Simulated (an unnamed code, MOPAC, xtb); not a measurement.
Spectroscopic constants of OH, multiplicity 2 (the spin of the measured ground state).

Constants: fifth-degree fit in 1/R to seven points, most abundant isotopes. Runs in def2 and cc sets follow the lowest solution found near the PBE0 minimum.

Programs: unnamed code (Gaussian orbitals); MOPAC for AM1, PM3, PM6, PM7 (differences of heats of formation); xtb for the GFN methods.  The GFN methods have no spin term and hold the electronic entropy of 300 K.

```tsv
level	r_e (Å)	ω_e (cm⁻¹)	α_e (cm⁻¹)	B_e (cm⁻¹)	D_e (eV)	dipole (D)
AM1	0.949	3614	0.34	19.8	-	-
PM3	0.937	3986	0.36	20.2	-	-
PM6	0.979	2640	-0.57	18.5	-	-
PM7	0.966	2901	-0.30	19.0	-	-
GFN1-xTB	0.971	3606	0.73	18.9	-	-
GFN2-xTB	0.963	3576	0.93	19.2	-	-
SVWN5/def2-TZVPP	0.986	3607	0.69	18.3	5.36	1.73
PBE/def2-TZVPP	0.983	3603	0.71	18.4	4.74	1.67
r2SCAN/def2-TZVPP	0.973	3716	0.71	18.8	4.68	1.70
B97M-V/def2-TZVPP	0.969	3752	0.72	18.9	4.63	1.67
B3LYP/def2-TZVPP	0.974	3706	0.70	18.7	4.66	1.71
PBE0/def2-TZVPP	0.971	3768	0.69	18.9	4.56	1.71
BHLYP/def2-TZVPP	0.961	3879	0.69	19.2	4.41	1.75
CAM-B3LYP/def2-TZVPP	0.973	3745	0.69	18.8	4.67	1.74
wB97X-V/def2-TZVPP	0.973	3761	0.68	18.8	4.62	1.72
wB97M-V/def2-TZVPP	0.971	3755	0.70	18.9	4.64	1.71
B2PLYP/def2-TZVPP	0.970	3754	0.70	18.9	4.58	-
CCSD/aug-cc-pVTZ	0.971	3757	0.70	18.9	4.47	-
CCSD/def2-TZVPP	0.968	3777	0.72	19.0	4.43	-
CCSD/aug-cc-pVQZ	0.968	3779	0.71	19.0	4.54	-
CCSD/def2-QZVPP	0.967	3789	0.71	19.0	4.52	-
CCSD(T)/aug-cc-pVTZ	0.973	3718	0.71	18.8	4.54	-
CCSD(T)/def2-TZVPP	0.971	3743	0.73	18.9	4.49	-
CCSD(T)/aug-cc-pVQZ	0.971	3739	0.72	18.9	4.61	-
CCSD(T)/def2-QZVPP	0.970	3752	0.72	18.9	4.59	-
CCSD(T)/CBS(aug-cc-pVTZ, aug-cc-pVQZ)	0.970	3749	0.72	18.9	-	-
CCSD(T)/CBS(def2-TZVPP, def2-QZVPP)	0.970	3757	0.72	18.9	-	-
```

D_e counts from each atom's lowest state at the same level, without counterpoise or zero-point energy.

Cores are frozen in the correlated methods. CBS(a, b) extrapolates the correlation energy as X⁻³ and adds the Hartree–Fock energy of set b. The state that AM1, PM3, PM6, PM7 reach isn't checked; PM7 holds dispersion and hydrogen-bond terms.

Measured for the ground state: r_e 0.96966 Å [Huber and Herzberg (1979), NIST Chemistry WebBook]. ω_e 3737.8 cm-1, ω_e x_e 84.881 cm-1, B_e 18.911 cm-1, α_e 0.7242 cm-1 [Irikura, J. Phys. Chem. Ref. Data 36, 389 (2007)]. D_0 4.412 eV [from 0 K enthalpies of formation in NIST CCCBDB]. dipole 1.6498 D [compilation of Liu, Meijer and Pérez-Ríos].

The unnamed code is an electronic-structure program.
